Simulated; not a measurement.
Property card for ScRu

ScRu (CsCl type, space group No. 221), a = b = c = 3.1932 Å, α = β = γ = 90.00°.

Space group Pm-3m (No. 221), CsCl type; conventional cell a = b = c = 3.193 Å, α = β = γ = 90.00°.

Method: the unnamed program at the r²SCAN level (PAW). Geometry: relaxed at this level of theory. Other levels are named where they apply.

Cell and energy:

```
Item                                                           Value
-----------------------------------------------------  -------------
Volume per atom                                             16.28 Å³
Density                                                   7.45 g/cm³
Formation energy from the elements (no fitted shifts)  -0.58 eV/atom
```

Electronic structure:

```
Item                                                                         Value
------------------------------------  --------------------------------------------
Electronic character                                             metallic (no gap)
Density of states at the Fermi level  0.72 states/eV per atom (mean over ±0.08 eV)
```

Measured values beside these (the calculation is for a static lattice, so differences also hold thermal and zero-point effects unless the basis says static lattice):

```tsv
quantity	measured	r²SCAN	basis and source
ΔH_f (eV/atom)	-0.46	-0.58	room temperature; 298 K; as given in Amanda Wang, Ryan Kingsbury, Matthew McDermott et al., Scientific Reports (2021), doi:10.1038/s41598-021-94550-5
```

The workflow started from a Materials Project entry (that database holds measured and hypothetical structures alike); the Crystallography Open Database files this formula in space group No. 221, but the cells were not matched. Its standing as an ambient phase is unchecked. Symmetry was held in the r²SCAN relaxation; its stability against distortions is not shown here. The run is not spin-polarised. The references are the lowest solids computed at this level, not always the standard phases. Spin–orbit coupling is left out wherever it is not named.

Potentials: the later of the program's two PAW sets.
